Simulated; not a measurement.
# BH₂− (singlet): wave-function methods side by side at distance B1–H2 = 1.547 Å, aug-cc-pVDZ

How much of the correlation energy of BH₂− (singlet) does each wave-function method recover here?

Method: aug-cc-pVDZ, core rule «outside noble gas», up to 1 orbitals frozen; program: unnamed code, Gaussian basis.

Plan: UHF; CCSD(T) on RHF; CCSD(T) on UHF; BCCD(T) on RHF; CISD; CCSDT(Q) on RHF; CCSDT(Q) on UHF; CCSDTQ on RHF; CASSCF and MRCISD+Q, 2 electrons in 2 orbitals; CASSCF and NEVPT2, 2 electrons in 2 orbitals; CASSCF and MRCISD+Q, 6 electrons in 6 orbitals; CASSCF and NEVPT2, 6 electrons in 6 orbitals; Full CI.

## (1) What is computed

The geometry derives from a PBE0/def2-TZVPD stationary point (not a proven minimum). One bond is set to the value named and the two fragments are kept rigid.

3 atoms, charge -1, spin multiplicity 1.

Atoms are counted from 1 here; the program's logs count them from 0.

Bond lengths: B1–H3 1.247 Å.

In the tables R marks a restricted determinant and U an unrestricted one; 'pair' is the active space of 2 electrons in 2 orbitals; 'valence' is the active space of 6 electrons in 6 orbitals; energies count from the table's Hartree-Fock row.

## (2) UHF

Contents of in.yaml:

```yaml
crystal:
  periodic: [false, false, false]
  atoms:
    - {symbol: B, position_ang: [0.000000, -0.138201, 0.018311]}
    - {symbol: H, position_ang: [0.000000, 0.835537, -1.183788]}
    - {symbol: H, position_ang: [0.000000, 0.646781, 0.987387]}
basis:
  gaussian: {orbitals: aug-cc-pVDZ}
total_charge: -1
magnetization: {spin_polarized: true, initial_magnetization: 0}
hamiltonian: {xc: hf}
output: {orbitals: {seedname: orbitals}}
```

Started as:

```bash
$ dft run in.yaml --threads 1 --pin off --events-out ev --progress --plain --max-ram 4096MiB --backend cpu
```

Output:

```text
Functional definition: HF
  name "HF"
  cite "Fock, Z. Phys. 61, 126 (1930) doi:10.1007/BF01340294"
  parent pbe
  exchange = exact_x
  correlation = 0
422 factors; their error is unknown
mean field evaluation 1: about -698.1264 eV, gradient 8.5e0 eV
mean field evaluation 2: about -699.0807 eV, gradient 3.3e0 eV
mean field evaluation 4: about -699.2581 eV, gradient 3.4e-1 eV
mean field evaluation 8: about -699.2710 eV, gradient 1.1e-1 eV
mean field evaluation 16: about -699.4558 eV, gradient 1.2e0 eV
mean field evaluation 32: about -699.2711 eV, gradient 1.6e-5 eV
mean field evaluation 64: about -698.8566 eV, gradient 5.5e-1 eV
mean field evaluation 96: about -699.2580 eV, gradient 3.4e-1 eV
mean field evaluation 128: about -691.5439 eV, gradient 8.7e0 eV
mean field -699.51948171 eV, -25.7068668017 hartree, gradient 2.7e-5 eV, S^2 0.634566; 7 other end points of the search recorded, 0 dependent functions left out
reference -699.51948171 eV, -25.7068668017 hartree; 4, 4 occupied and 37, 37 virtual orbitals, 422 factors
Total energy: -699.51948171 eV, -25.7068668017 hartree
```

It took 0.3 s on 1 thread of AMD EPYC 7R13, shared host.

From the report: ⟨S²⟩ of the determinant 0.635 (pure singlet: 0.00). The determinant is far from a pure spin state, so its energy mixes those of several spin states (harmless only where they are near-degenerate, as at dissociation).

The unrestricted solution breaks the spin symmetry, so the restricted determinant is unstable here.

## (3) CCSD(T) on RHF

in.yaml: that of step 2 with these lines changed.

```diff
@@ -9,4 +9,3 @@
 total_charge: -1
-magnetization: {spin_polarized: true, initial_magnetization: 0}
-hamiltonian: {xc: hf}
-output: {orbitals: {seedname: orbitals}}
+magnetization: {spin_polarized: false}
+correlation: {method: ccsd_t, electrons: outside_noble_gas}
```

The command is unchanged.

Output, shortened:

```text
Functional definition: HF
  name "HF"
  cite "Fock, Z. Phys. 61, 126 (1930) doi:10.1007/BF01340294"
  parent pbe
[...]
397 factors; integrals over basis functions are off by at most 1.2e-3 eV
[...]
mean field -699.27110445 eV, -25.6977391054 hartree, gradient 2.4e-6 eV, S^2 0.000000; 4 other end points of the search recorded, 0 dependent functions left out; unrestricted orbitals would lower it
[...]
determinant -699.27110445 eV, -25.6977391054 hartree, with singles and doubles -702.91462905 eV, -25.8316361649 hartree
determinant -695.73738949 eV, -25.5678774760 hartree, with singles and doubles -699.59185104 eV, -25.7095263252 hartree
1 core orbitals not correlated: weight in the atoms' cores, before any rotation towards them, 1.000 or more for the frozen orbitals, at most 0.000 for the correlated occupied ones
reference -699.27110445 eV, -25.6977391054 hartree; 3, 3 occupied and 37, 37 virtual orbitals, 397 factors
second order -2.85172382 eV of doubles, -0.00000000 eV of singles
cycle   1  -3.60292795 eV  change   -8.3e-2 eV  update   1.9e-2
[...]
cycle  10  -3.60869292 eV  change   -1.7e-7 eV  update   5.3e-6
perturbative correction -0.11682782 eV, -0.0042933433 hartree
Total energy: -702.99662519 eV, -25.8346494675 hartree
```

It took 0.42 s on 1 thread of AMD EPYC 7R13, shared host.

From the report: correlation -3.7255 eV; T1 0.014; largest double amplitude 0.09.

## (4) CCSD(T) on UHF

in.yaml: that of step 3 with these lines changed.

```diff
@@ -9,3 +9,3 @@
 total_charge: -1
-magnetization: {spin_polarized: false}
+magnetization: {spin_polarized: true, initial_magnetization: 0}
 correlation: {method: ccsd_t, electrons: outside_noble_gas}
```

Same command.

Output, shortened:

```text
Functional definition: HF
  name "HF"
  cite "Fock, Z. Phys. 61, 126 (1930) doi:10.1007/BF01340294"
  parent pbe
[...]
397 factors; integrals over basis functions are off by at most 1.2e-3 eV
[...]
mean field -699.51948591 eV, -25.7068669559 hartree, gradient 2.4e-6 eV, S^2 0.634569; 11 other end points of the search recorded, 0 dependent functions left out
determinant -699.51948591 eV, -25.7068669559 hartree, with singles and doubles -702.82206072 eV, -25.8282343415 hartree
determinant -698.86456978 eV, -25.6827992321 hartree, with singles and doubles -702.16700870 eV, -25.8041616237 hartree
determinant -697.26050622 eV, -25.6238509834 hartree, with singles and doubles -700.25823838 eV, -25.7340156084 hartree
determinant -696.72255961 eV, -25.6040818102 hartree, with singles and doubles -699.93022914 eV, -25.7219614912 hartree
determinant -699.27110445 eV, -25.6977391054 hartree, with singles and doubles -702.91109264 eV, -25.8315062042 hartree
1 core orbitals not correlated: weight in the atoms' cores, before any rotation towards them, 1.000 or more for the frozen orbitals, at most 0.000 for the correlated occupied ones
reference -699.51948591 eV, -25.7068669559 hartree; 3, 3 occupied and 37, 37 virtual orbitals, 397 factors
second order -2.54270637 eV of doubles, -0.00000000 eV of singles
cycle   1  -3.27990776 eV  change   -1.0e-1 eV  update   2.4e-2
[...]
cycle  20  -3.34608198 eV  change    1.4e-6 eV  update   1.8e-6
perturbative correction -0.11136770 eV, -0.0040926874 hartree
Total energy: -702.97693559 eV, -25.8339258881 hartree
```

It took 1.6 s on 1 thread of AMD EPYC 7R13, shared host.

From the report: ⟨S²⟩ of the determinant 0.635 (pure singlet: 0.00); correlation -3.4574 eV; T1 0.114; largest double amplitude 0.07. The determinant is far from a pure spin state, so its energy mixes those of several spin states (harmless only where they are near-degenerate, as at dissociation).

## (5) BCCD(T) on RHF

in.yaml: that of step 4 with these lines changed.

```diff
@@ -9,3 +9,3 @@
 total_charge: -1
-magnetization: {spin_polarized: true, initial_magnetization: 0}
-correlation: {method: ccsd_t, electrons: outside_noble_gas}
+magnetization: {spin_polarized: false}
+correlation: {method: bccd_t, electrons: outside_noble_gas}
```

Launched as before.

Output, shortened:

```text
Functional definition: HF
  name "HF"
  cite "Fock, Z. Phys. 61, 126 (1930) doi:10.1007/BF01340294"
  parent pbe
[...]
397 factors; integrals over basis functions are off by at most 1.2e-3 eV
[...]
mean field -699.27110445 eV, -25.6977391054 hartree, gradient 2.4e-6 eV, S^2 0.000000; 4 other end points of the search recorded, 0 dependent functions left out; unrestricted orbitals would lower it
[...]
determinant -699.27110445 eV, -25.6977391054 hartree, with singles and doubles -702.91462905 eV, -25.8316361649 hartree
determinant -695.73738949 eV, -25.5678774760 hartree, with singles and doubles -699.59185104 eV, -25.7095263252 hartree
1 core orbitals not correlated: weight in the atoms' cores, before any rotation towards them, 1.000 or more for the frozen orbitals, at most 0.000 for the correlated occupied ones
reference -699.27110445 eV, -25.6977391054 hartree; 3, 3 occupied and 37, 37 virtual orbitals, 397 factors
second order -2.85172382 eV of doubles, -0.00000000 eV of singles
cycle   1  -3.60084148 eV  change   -8.1e-2 eV  update   1.9e-2
[...]
cycle  10  -3.60412362 eV  change    4.1e-9 eV  update   4.7e-6
perturbative correction -0.12142358 eV, -0.0044622344 hartree
Total energy: -702.99665165 eV, -25.8346504398 hartree
```

Run time: 0.45 s. Hardware: 1 thread of AMD EPYC 7R13, shared host.

From the report: correlation -3.7255 eV; largest double amplitude 0.09.

## (6) CISD

in.yaml: that of step 5 with these lines changed.

```diff
@@ -9,3 +9,2 @@
 total_charge: -1
-magnetization: {spin_polarized: false}
-correlation: {method: bccd_t, electrons: outside_noble_gas}
+correlation: {active_space: {ras: {orbitals: [3, 0, 37], electrons: 6, max_holes: 2, max_particles: 2}, fixed_orbitals: true}}
```

Launched as before.

Output:

```text
Functional definition: HF
  name "HF"
  cite "Fock, Z. Phys. 61, 126 (1930) doi:10.1007/BF01340294"
  parent pbe
  exchange = exact_x
  correlation = 0
397 factors; integrals over basis functions are off by at most 1.2e-3 eV
mean field evaluation 1: about -698.1363 eV, gradient 1.2e1 eV
mean field evaluation 2: about -698.1362 eV, gradient 1.2e1 eV
mean field evaluation 4: about -699.2185 eV, gradient 1.6e0 eV
mean field evaluation 8: about -699.2711 eV, gradient 4.0e-3 eV
mean field evaluation 16: about -695.7374 eV, gradient 1.7e-2 eV
mean field evaluation 32: about -695.5462 eV, gradient 4.8e0 eV
mean field -699.27110445 eV, -25.6977391054 hartree, gradient 2.4e-6 eV, S^2 0.000000; 4 other end points of the search recorded, 0 dependent functions left out
reference -699.27110445 eV, -25.6977391054 hartree; 4, 4 occupied and 37, 37 virtual orbitals, 397 factors
state -702.69508252 eV, -25.8235679788 hartree
Total energy: -702.69508252 eV, -25.8235679788 hartree
```

It took 0.45 s on 1 thread of AMD EPYC 7R13, shared host.

From the report: 9,610 determinants.

## (7) CCSDT(Q) on RHF

in.yaml: that of step 6 with these lines changed.

```diff
@@ -9,2 +9,3 @@
 total_charge: -1
-correlation: {active_space: {ras: {orbitals: [3, 0, 37], electrons: 6, max_holes: 2, max_particles: 2}, fixed_orbitals: true}}
+magnetization: {spin_polarized: false}
+correlation: {method: ccsdt_q, electrons: outside_noble_gas}
```

Launched as before.

Output, shortened:

```text
Functional definition: HF
  name "HF"
  cite "Fock, Z. Phys. 61, 126 (1930) doi:10.1007/BF01340294"
  parent pbe
[...]
671 factors; integrals over basis functions are off by at most 1.8e-7 eV
[...]
mean field -699.27110486 eV, -25.6977391207 hartree, gradient 2.4e-6 eV, S^2 0.000000; 4 other end points of the search recorded, 0 dependent functions left out; unrestricted orbitals would lower it
[...]
determinant -699.27110486 eV, -25.6977391207 hartree, with singles and doubles -702.91462942 eV, -25.8316361787 hartree
determinant -695.73739017 eV, -25.5678775010 hartree, with singles and doubles -699.59185144 eV, -25.7095263400 hartree
1 core orbitals not correlated: weight in the atoms' cores, before any rotation towards them, 1.000 or more for the frozen orbitals, at most 0.000 for the correlated occupied ones
reference -699.27110486 eV, -25.6977391207 hartree; 3, 3 occupied and 37, 37 virtual orbitals, 671 factors
second order -2.85173100 eV of doubles, -0.00000000 eV of singles
cycle   1  -3.36586821 eV  change   -5.1e-1 eV  update   7.3e-2
[...]
cycle  20  -3.75251824 eV  change   -4.6e-7 eV  update   2.2e-7
perturbative correction -0.00558842 eV, -0.0002053708 hartree
Total energy: -703.02921152 eV, -25.8358469932 hartree
```

It took 2.2 s on 1 thread of AMD EPYC 7R13, shared host.

From the report: correlation -3.7581 eV; T1 0.015; largest double amplitude 0.10.

## (8) CCSDT(Q) on UHF

in.yaml: that of step 7 with these lines changed.

```diff
@@ -9,3 +9,3 @@
 total_charge: -1
-magnetization: {spin_polarized: false}
+magnetization: {spin_polarized: true, initial_magnetization: 0}
 correlation: {method: ccsdt_q, electrons: outside_noble_gas}
```

Same command.

Output, shortened:

```text
Functional definition: HF
  name "HF"
  cite "Fock, Z. Phys. 61, 126 (1930) doi:10.1007/BF01340294"
  parent pbe
[...]
671 factors; integrals over basis functions are off by at most 1.8e-7 eV
[...]
mean field -699.51948664 eV, -25.7068669828 hartree, gradient 1.8e-6 eV, S^2 0.634569; 11 other end points of the search recorded, 0 dependent functions left out
determinant -699.51948664 eV, -25.7068669828 hartree, with singles and doubles -702.82205916 eV, -25.8282342841 hartree
determinant -698.86457040 eV, -25.6827992546 hartree, with singles and doubles -702.16700830 eV, -25.8041616091 hartree
determinant -697.26050405 eV, -25.6238509037 hartree, with singles and doubles -700.25826571 eV, -25.7340166128 hartree
determinant -696.72256107 eV, -25.6040818637 hartree, with singles and doubles -699.93022882 eV, -25.7219614794 hartree
determinant -699.27110486 eV, -25.6977391207 hartree, with singles and doubles -702.91109368 eV, -25.8315062425 hartree
1 core orbitals not correlated: weight in the atoms' cores, before any rotation towards them, 1.000 or more for the frozen orbitals, at most 0.000 for the correlated occupied ones
reference -699.51948664 eV, -25.7068669828 hartree; 3, 3 occupied and 37, 37 virtual orbitals, 671 factors
second order -2.54271158 eV of doubles, -0.00000000 eV of singles
cycle   1  -3.02320288 eV  change   -4.8e-1 eV  update   7.0e-2
[...]
cycle  32  -3.50261508 eV  change    2.7e-8 eV  update   2.6e-7
perturbative correction -0.00744025 eV, -0.0002734240 hartree
Total energy: -703.02954197 eV, -25.8358591370 hartree
```

Run time: 14 s. Hardware: 1 thread of AMD EPYC 7R13, shared host.

From the report: ⟨S²⟩ of the determinant 0.635 (pure singlet: 0.00); correlation -3.5101 eV; T1 0.158; largest double amplitude 0.11. The determinant is far from a pure spin state, so its energy mixes those of several spin states (harmless only where they are near-degenerate, as at dissociation).

## (9) CCSDTQ on RHF

in.yaml: that of step 8 with these lines changed.

```diff
@@ -9,3 +9,3 @@
 total_charge: -1
-magnetization: {spin_polarized: true, initial_magnetization: 0}
-correlation: {method: ccsdt_q, electrons: outside_noble_gas}
+magnetization: {spin_polarized: false}
+correlation: {method: ccsdtq, electrons: outside_noble_gas}
```

Started as:

```bash
$ dft run in.yaml --threads 2 --pin off --events-out ev --progress --plain --max-ram 24576MiB --backend cuda --devices 0, --max-vram 18GiB
```

Output, shortened:

```text
Functional definition: HF
  name "HF"
  cite "Fock, Z. Phys. 61, 126 (1930) doi:10.1007/BF01340294"
  parent pbe
[...]
671 factors; integrals over basis functions are off by at most 1.8e-7 eV
[...]
mean field -699.27110486 eV, -25.6977391207 hartree, gradient 2.4e-6 eV, S^2 0.000000; 4 other end points of the search recorded, 0 dependent functions left out; unrestricted orbitals would lower it
[...]
determinant -699.27110486 eV, -25.6977391207 hartree, with singles and doubles -702.91462813 eV, -25.8316361310 hartree
determinant -695.73739017 eV, -25.5678775010 hartree, with singles and doubles -699.59184494 eV, -25.7095261012 hartree
1 core orbitals not correlated: weight in the atoms' cores, before any rotation towards them, 1.000 or more for the frozen orbitals, at most 0.000 for the correlated occupied ones
reference -699.27110486 eV, -25.6977391207 hartree; 3, 3 occupied and 37, 37 virtual orbitals, 671 factors
second order -2.85173100 eV of doubles, -0.00000000 eV of singles
cycle   1  -3.36586987 eV  change   -5.1e-1 eV  update   7.3e-2
[...]
cycle  21  -3.75912557 eV  change   -2.7e-7 eV  update   4.0e-7
Total energy: -703.03023043 eV, -25.8358844374 hartree
```

Run time: 18 s. Hardware: 1 × H100 (card shared with other runs) with 2 threads of AMD EPYC 7R13, shared host; peak host memory 0.81 GiB.

From the report: correlation -3.7591 eV; T1 0.015; largest double amplitude 0.10.

## (10) CASSCF and MRCISD+Q, 2 electrons in 2 orbitals

in.yaml: that of step 9 with these lines changed.

```diff
@@ -9,3 +9,2 @@
 total_charge: -1
-magnetization: {spin_polarized: false}
-correlation: {method: ccsdtq, electrons: outside_noble_gas}
+correlation: {method: fic_mrcisd_q, electrons: outside_noble_gas, active_space: {window: {electrons: 2, orbitals: 2}}}
```

Started as:

```bash
$ dft run in.yaml --threads 1 --pin off --events-out ev --progress --plain --max-ram 4096MiB --backend cpu
```

Output, shortened:

```text
Functional definition: HF
  name "HF"
  cite "Fock, Z. Phys. 61, 126 (1930) doi:10.1007/BF01340294"
  parent pbe
[...]
397 factors; integrals over basis functions are off by at most 1.2e-3 eV
[...]
mean field -699.27110445 eV, -25.6977391054 hartree, gradient 2.4e-6 eV, S^2 0.000000; 4 other end points of the search recorded, 0 dependent functions left out; unrestricted orbitals would lower it
reference -699.27110445 eV, -25.6977391054 hartree; 4, 4 occupied and 37, 37 virtual orbitals, 397 factors
state -699.75577959 eV, -25.7155505885 hartree
contracted CI cycle   1: correlation 0.00000000 eV, 0.0000000000 hartree, residual 1.21e1 eV
contracted CI cycle   2: correlation -2.86482658 eV, -0.1052804349 hartree, residual 2.31e0 eV
contracted CI cycle   3: correlation -2.99028913 eV, -0.1098910987 hartree, residual 8.05e-1 eV
[...]
contracted CI cycle   4: correlation -3.03013253 eV, -0.1113553165 hartree, residual 3.81e-1 eV
contracted CI cycle   5: correlation -3.03508758 eV, -0.1115374115 hartree, residual 1.85e-1 eV
contracted CI cycle   6: correlation -3.03640816 eV, -0.1115859417 hartree, residual 9.77e-2 eV
contracted CI cycle   7: correlation -3.03671198 eV, -0.1115971069 hartree, residual 4.23e-2 eV
contracted CI cycle   8: correlation -3.03676655 eV, -0.1115991124 hartree, residual 1.86e-2 eV
contracted CI cycle   9: correlation -3.03677669 eV, -0.1115994848 hartree, residual 7.50e-3 eV
contracted CI cycle  10: correlation -3.03677845 eV, -0.1115995495 hartree, residual 2.93e-3 eV
contracted CI cycle  11: correlation -3.03677871 eV, -0.1115995591 hartree, residual 1.22e-3 eV
state -699.69456566 eV, -25.7133010179 hartree; corrected -702.99315679 eV, -25.8345220061 hartree
state -699.75577959 eV, -25.7155505885 hartree; corrected -703.04235075 eV, -25.8363298509 hartree
Total energy: -703.04235075 eV, -25.8363298509 hartree
```

Wall time 0.69 s (1 thread of AMD EPYC 7R13, shared host).

From the report: 4 determinants; active occupations 1.96, 0.04.

## (11) CASSCF and NEVPT2, 2 electrons in 2 orbitals

in.yaml: that of step 10 with these lines changed.

```diff
@@ -9,2 +9,2 @@
 total_charge: -1
-correlation: {method: fic_mrcisd_q, electrons: outside_noble_gas, active_space: {window: {electrons: 2, orbitals: 2}}}
+correlation: {method: sc_nevpt2, electrons: outside_noble_gas, active_space: {window: {electrons: 2, orbitals: 2}}}
```

The command is unchanged.

Output, shortened:

```text
Functional definition: HF
  name "HF"
  cite "Fock, Z. Phys. 61, 126 (1930) doi:10.1007/BF01340294"
  parent pbe
[...]
397 factors; integrals over basis functions are off by at most 1.2e-3 eV
[...]
mean field -699.27110445 eV, -25.6977391054 hartree, gradient 2.4e-6 eV, S^2 0.000000; 4 other end points of the search recorded, 0 dependent functions left out; unrestricted orbitals would lower it
reference -699.27110445 eV, -25.6977391054 hartree; 4, 4 occupied and 37, 37 virtual orbitals, 397 factors
state -699.75577959 eV, -25.7155505885 hartree
state -699.75577959 eV, -25.7155505885 hartree; corrected -702.14209044 eV, -25.8032458946 hartree
state -699.69456566 eV, -25.7133010179 hartree
state -699.69456566 eV, -25.7133010179 hartree; corrected -702.10813252 eV, -25.8019979641 hartree
state -699.75577959 eV, -25.7155505885 hartree; corrected -702.14209044 eV, -25.8032458946 hartree
Total energy: -702.14209044 eV, -25.8032458946 hartree
```

Wall time 0.51 s (1 thread of AMD EPYC 7R13, shared host).

From the report: 4 determinants; active occupations 1.96, 0.04.

## (12) CASSCF and MRCISD+Q, 6 electrons in 6 orbitals

in.yaml: that of step 11 with these lines changed.

```diff
@@ -9,2 +9,2 @@
 total_charge: -1
-correlation: {method: sc_nevpt2, electrons: outside_noble_gas, active_space: {window: {electrons: 2, orbitals: 2}}}
+correlation: {method: fic_mrcisd_q, electrons: outside_noble_gas, active_space: {window: {electrons: 6, orbitals: 6}, shells: [{species: B, l: s, shell: 2}, {species: B, l: p, shell: 2}, {species: H, l: s, shell: 1}]}}
```

Launched as before.

Output, shortened:

```text
Functional definition: HF
  name "HF"
  cite "Fock, Z. Phys. 61, 126 (1930) doi:10.1007/BF01340294"
  parent pbe
[...]
671 factors; integrals over basis functions are off by at most 1.8e-7 eV
[...]
mean field -699.27110486 eV, -25.6977391207 hartree, gradient 2.4e-6 eV, S^2 0.000000; 4 other end points of the search recorded, 0 dependent functions left out; unrestricted orbitals would lower it
reference -699.27110486 eV, -25.6977391207 hartree; 4, 4 occupied and 37, 37 virtual orbitals, 671 factors
state -700.64783357 eV, -25.7483329674 hartree
contracted CI cycle   1: correlation 0.00000000 eV, 0.0000000000 hartree, residual 1.06e1 eV
contracted CI cycle   2: correlation -2.08085025 eV, -0.0764698364 hartree, residual 2.76e0 eV
contracted CI cycle   3: correlation -2.22441723 eV, -0.0817458253 hartree, residual 7.52e-1 eV
contracted CI cycle   4: correlation -2.23843912 eV, -0.0822611206 hartree, residual 2.84e-1 eV
contracted CI cycle   5: correlation -2.24054312 eV, -0.0823384410 hartree, residual 1.18e-1 eV
contracted CI cycle   6: correlation -2.24091380 eV, -0.0823520631 hartree, residual 4.76e-2 eV
contracted CI cycle   7: correlation -2.24097017 eV, -0.0823541348 hartree, residual 1.76e-2 eV
contracted CI cycle   8: correlation -2.24097744 eV, -0.0823544020 hartree, residual 5.90e-3 eV
contracted CI cycle   9: correlation -2.24097828 eV, -0.0823544330 hartree, residual 2.14e-3 eV
contracted CI cycle  10: correlation -2.24097839 eV, -0.0823544369 hartree, residual 7.79e-4 eV
state -700.64783357 eV, -25.7483329674 hartree; corrected -703.02935621 eV, -25.8358523104 hartree
Total energy: -703.02935621 eV, -25.8358523104 hartree
Checks for a lower state left out: starts, orbital_swaps
```

Wall time 0.82 s (1 thread of AMD EPYC 7R13, shared host).

From the report: 200 determinants; active occupations 1.98, 1.96, 1.90, 0.10, 0.04, 0.02.

(Continued in part 2 of 2.)
